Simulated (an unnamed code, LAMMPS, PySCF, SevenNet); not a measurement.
# How well does each level of theory give the equilibrium lattice constant a of zinc-blende GaAs?

Reference value: 5.64 Å (measured, static lattice: zero-point anharmonic expansion removed; as tabulated in Mejia-Rodriguez and Trickey (2018), arXiv:1807.09216).

```json
[
 {"level (code)": "BOP GaAs.bop.table (LAMMPS)", "value (Å)": "5.664"},
 {"level (code)": "SevenNet-l3i5", "value (Å)": "5.753"},
 {"level (code)": "LDA (unnamed code)", "value (Å)": "___"},
 {"level (code)": "PBE (unnamed code)", "value (Å)": "5.745"},
 {"level (code)": "rVV10 (unnamed code)", "value (Å)": "5.779"},
 {"level (code)": "r²SCAN+rVV10 (unnamed code)", "value (Å)": "___"},
 {"level (code)": "r²SCAN0 (unnamed code)", "value (Å)": "5.638"},
 {"level (code)": "Hartree–Fock (unnamed code)", "value (Å)": "5.755"},
 {"level (code)": "MP2 (PySCF)", "value (Å)": "___"}
]
```

Q: Complete the blanks.

A: 
- LDA (unnamed code), value (Å): 5.603
- r²SCAN+rVV10 (unnamed code), value (Å): 5.646
- MP2 (PySCF), value (Å): 5.698 ± 0.02

Errors against the reference: BOP GaAs.bop.table +0.43 %, SevenNet-l3i5 +2.00 %, LDA -0.66 %, PBE +1.86 %, rVV10 +2.46 %, r²SCAN+rVV10 +0.11 %, r²SCAN0 -0.04 %, Hartree–Fock +2.04 %, MP2 +1.03 %.

Once the reference is moved by up to 0.10 % (a margin picked here for doubts on the reference and the settings) and values within 0.10 % count as equal, the nearest can be r²SCAN0 (-0.04 %) or r²SCAN+rVV10 (+0.11 %). Among them rVV10 (+2.46 %) misses by most. Within 0.3 %: r²SCAN+rVV10, r²SCAN0.

A ± on a computed value is a rough bar: the spread of its extrapolation, a floor set from checks against published values, or a statistical error. Cutoffs and k meshes differ between the levels. The unnamed code's density-functional and Hartree–Fock values are scalar-relativistic unless marked +SOC, with PAW data made under PBE.

Empirical potentials (BOP GaAs.bop.table) are fitted to chosen data: where that held the value shown, agreement is built in, and what lay outside the fit can be far off. Machine-learned potentials (SevenNet-l3i5) are trained on DFT data: a solid inside that data is no test of them.

Differences are worked out from the printed values.
